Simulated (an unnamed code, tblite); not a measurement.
# Chalcopyrite ZnSiP2: properties by level of theory

Reference values: lattice constant a 5.399 Å (measured, 293 K, no zero-point or thermal correction; as tabulated in Martinez et al. (2015), arXiv:1506.05371); lattice parameter c 10.450 Å (measured, 293 K, no zero-point or thermal correction; as tabulated in Martinez et al. (2015), arXiv:1506.05371).

| level (code) | lattice parameter a (Å) | c axis length (Å) |
|---|---|---|
| GFN1-xTB (tblite) | 5.673 | 10.418 |
| BLYP (unnamed code) | 5.505 | 10.701 |
| revPBE (unnamed code) | 5.454 | 10.593 |
| PBE-D3(BJ) (unnamed code) | 5.353 | 10.416 |
| PBE-D4 (unnamed code) | 5.355 | 10.422 |

Differences from the reference values (errors of the level alone only where the reference is corrected to a static lattice):

```tsv
level	lattice constant a (%)	lattice parameter c (%)
GFN1-xTB	+5.08	-0.31
BLYP	+1.96	+2.40
revPBE	+1.02	+1.37
PBE-D3(BJ)	-0.85	-0.33
PBE-D4	-0.81	-0.27
```

Nearest: lattice constant a, not ranked (reference at room or unstated temperature); lattice parameter c, not ranked (reference at room or unstated temperature).

Caveats: the method was fitted mainly to molecules (GFN1-xTB); the run uses a supercell at the zone centre in place of a k mesh (GFN1-xTB). The unnamed code's density-functional and Hartree–Fock values are scalar-relativistic unless marked +SOC, with PAW data made under PBE.

Differences are worked out from the printed values.

The unnamed code is a quantum-chemistry and plane-wave program.
